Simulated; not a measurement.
Chalcopyrite CdGeAs2 was calculated with revPBE (PAW).

Run with plane-wave cutoff 520 eV, 8×8×8 k mesh, Fermi–Dirac smearing 0.01 eV, scalar-relativistic PAW data made under PBE.

Properties against volume:

Shape and atoms are relaxed at each volume.

```tsv
V (Å³/atom)	P (GPa)	direct gap at Γ (eV)	smallest gap on the k mesh (eV)	c (Å)
25.826	2.19	0.226	0.126	11.393
26.364	1.03	0.217	0.120	11.483
26.902	0.01	0.208	0.115	11.571
27.440	-0.91	0.200	0.110	11.657
27.978	-1.73	0.193	0.105	11.740
```

The fundamental gap (0.09 eV at the equilibrium volume, with added k points) is indirect: the conduction minimum is at Γ, the valence maximum off it. This, and a gap at Γ that hardly changes with volume, point to an inverted band order, in which revPBE puts the s-like conduction state below the top of the p-like valence states. The gaps above are then most likely between p-like states, and not the normal s–p gap that is measured.

Measured, for comparison: band gap 0.57 eV (temperature not stated, not corrected to a static lattice, direct; as tabulated in Rashkeev et al. (1999), arXiv:cond-mat/9809378).

Note: the bulk modulus comes from volumes at which shape and atoms were relaxed.

Spin–orbit coupling is not included; it can close the smallest gap of 0.09 eV.
